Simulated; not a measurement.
# B(H2S)H3 (BH5S): a short trajectory

Aim: follow B(H2S)H3 (BH5S) for 15 steps at constant energy (300 K) and see how far bonds stretch and how energy moves between motion and potential.

Computed with an electronic-structure code, Gaussian basis. Level: revPBE/6-31G* with D4 dispersion.

### Step 1. The relaxed structure

The structure was relaxed beforehand with B3LYP-D4 in a triple-zeta def2 set.

7 atoms, charge 0, spin multiplicity 1.

Atoms are counted from 1 here; the program's logs count them from 0.

Bond lengths: B1–S2 2.030 Å, B1–H5 1.202 Å, B1–H6 1.198 Å, B1–H7 1.202 Å, S2–H3 1.346 Å, S2–H4 1.346 Å. Angles: S2–B1–H5 99.8°, S2–B1–H6 105.8°, S2–B1–H7 99.8°, H5–B1–H6 116.5°, H5–B1–H7 114.5°, H6–B1–H7 116.5°, B1–S2–H3 103.3°, B1–S2–H4 103.3°, H3–S2–H4 92.7°.

### Step 2. Dynamics

The input, in.yaml:

```yaml
crystal:
  periodic: [false, false, false]
  atoms:
    - {symbol: B, position_ang: [0.119021, -0.202611, -0.854147]}
    - {symbol: S, position_ang: [0.122074, -0.211447, 1.175975]}
    - {symbol: H, position_ang: [0.522712, 1.034960, 1.490512]}
    - {symbol: H, position_ang: [-1.160478, 0.053572, 1.488700]}
    - {symbol: H, position_ang: [1.303036, -0.224909, -1.061677]}
    - {symbol: H, position_ang: [-0.462113, 0.794370, -1.175936]}
    - {symbol: H, position_ang: [-0.444262, -1.243945, -1.063428]}
basis:
  gaussian: {orbitals: "6-31G*"}
hamiltonian: {xc: {name: revPBE}, dispersion: d4}
md: {timestep: 1 fs, n_steps: 15, ensemble: nve, temperature: 300, initial_velocities: maxwell_boltzmann, seed: 239}
scf: {omitted_lower_state_checks: [starts]}
```

Launch:

```sh
$ dft run in.yaml --threads 4 --pin off --events-out ev --progress --plain --max-ram 3916MiB
```

Log, shortened:

```text
Functional definition: revPBE
  name "revPBE"
  cite "Zhang & Yang, Phys. Rev. Lett. 80, 890 (1998) doi:10.1103/PhysRevLett.80.890"
  cite "Perdew, Burke & Ernzerhof, Phys. Rev. Lett. 77, 3865 (1996) doi:10.1103/PhysRevLett.77.3865"
[...]
587 factors; their error is unknown
[...]
mean field -11589.56166593 eV, -425.9085355360 hartree, gradient 2.7e-5 eV, S^2 0.000000; 0 other end points of the search recorded, 0 dependent functions left out
[...]
reference -11589.56169781 eV, -425.9085367073 hartree; 13, 13 occupied and 31, 31 virtual orbitals, 587 factors
md step     0: t =     0.00 fs  T =   300.0 K  F+E_penalty+E_count = -11589.86297694 eV  E_kin = 0.193890 eV  conserved = -11589.66908694 eV  (21 SCF iters)
[...]
md step     4: t =     4.00 fs  T =   197.8 K  F+E_penalty+E_count = -11589.79472300 eV  E_kin = 0.127845 eV  conserved = -11589.66687794 eV  (26 SCF iters, 3 dispersion substeps)
[...]
md step     8: t =     8.00 fs  T =    98.6 K  F+E_penalty+E_count = -11589.72874363 eV  E_kin = 0.063729 eV  conserved = -11589.66501504 eV  (26 SCF iters, 3 dispersion substeps)
[...]
md step    12: t =    12.00 fs  T =   199.6 K  F+E_penalty+E_count = -11589.79705257 eV  E_kin = 0.129030 eV  conserved = -11589.66802299 eV  (26 SCF iters, 3 dispersion substeps)
[...]
md step    14: t =    14.00 fs  T =   178.1 K  F+E_penalty+E_count = -11589.78257519 eV  E_kin = 0.115082 eV  conserved = -11589.66749335 eV  (25 SCF iters, 3 dispersion substeps)
[...]
md step    15: t =    15.00 fs  T =   127.7 K  F+E_penalty+E_count = -11589.74733686 eV  E_kin = 0.082530 eV  conserved = -11589.66480668 eV  (10 SCF iters, 3 dispersion substeps)
Total energy: -11589.74736860 eV, -425.9153599830 hartree
Atom 0 at     0.116629    -0.187576    -0.781790 Å, force     0.989507    -1.686359     0.065479 eV/Å
Atom 1 at     0.117813    -0.210398     1.140964 Å, force     0.495251    -0.558560     0.404831 eV/Å
Atom 2 at     0.573760     0.969269     1.586555 Å, force     0.262088     0.589290     0.171621 eV/Å
Atom 3 at    -1.118994     0.073997     1.570999 Å, force    -0.646658     0.076605     0.085602 eV/Å
Atom 4 at     1.321321    -0.233351    -1.011621 Å, force    -0.130718     0.043103     0.051931 eV/Å
Atom 5 at    -0.465192     0.700346    -1.198291 Å, force    -0.936222     1.512292    -0.608025 eV/Å
Atom 6 at    -0.390818    -1.290834    -0.931885 Å, force    -0.033248     0.023630    -0.171440 eV/Å
Dipole moment:    -0.148277     0.272408     0.759866 e Å
Checks for a lower state left out: starts
```

Run time: 3.7 s. Hardware: 4 threads of Arm Neoverse V2, shared host.

### Step 3. Frames and traces

Step by step, with energies from the first frame:

```csv
time (fs),T (K),potential (meV),conserved (meV),B1–H6 (Å)
0.0,300,0.0,0.00,1.198
1.0,254,31.5,1.71,1.165
2.0,193,73.3,4.41,1.144
3.0,173,86.6,4.60,1.143
4.0,198,68.3,2.21,1.162
5.0,219,52.8,0.61,1.195
6.0,201,65.5,1.21,1.232
7.0,149,100.3,2.79,1.266
8.0,99,134.2,4.07,1.290
9.0,78,147.7,4.52,1.300
10.0,99,133.7,4.04,1.293
11.0,150,99.8,2.73,1.272
12.0,200,65.9,1.06,1.240
13.0,213,56.2,0.24,1.201
14.0,178,80.4,1.59,1.165
15.0,128,115.6,4.28,1.140
```

Positions (Å) and forces (eV/Å) at 15.0 fs:

```xyz
7

B     0.117   -0.188   -0.782    0.990   -1.686    0.065
S     0.118   -0.210    1.141    0.495   -0.559    0.405
H     0.574    0.969    1.587    0.262    0.589    0.172
H    -1.119    0.074    1.571   -0.647    0.077    0.086
H     1.321   -0.233   -1.012   -0.131    0.043    0.052
H    -0.465    0.700   -1.198   -0.936    1.512   -0.608
H    -0.391   -1.291   -0.932   -0.033    0.024   -0.171
```

### Step 4. Outcome

| quantity | value |
| --- | --- |
| length | 15 steps of 1.0 fs |
| temperature, first and last frame | 300, 128 K |
| temperature, second half | mean 143 K, from 78 to 213 K |
| swing of the potential | 148 meV |
| largest change of the conserved energy | 4.60 meV |
| range of B1–H6 | 1.140 to 1.300 Å |

What this shows: The conserved energy moves by 4.60 meV, 3.1 % of the potential's swing. B1–H6 swings most, by 0.16 Å; no bond breaks. A run of 15 fs gives no averages.
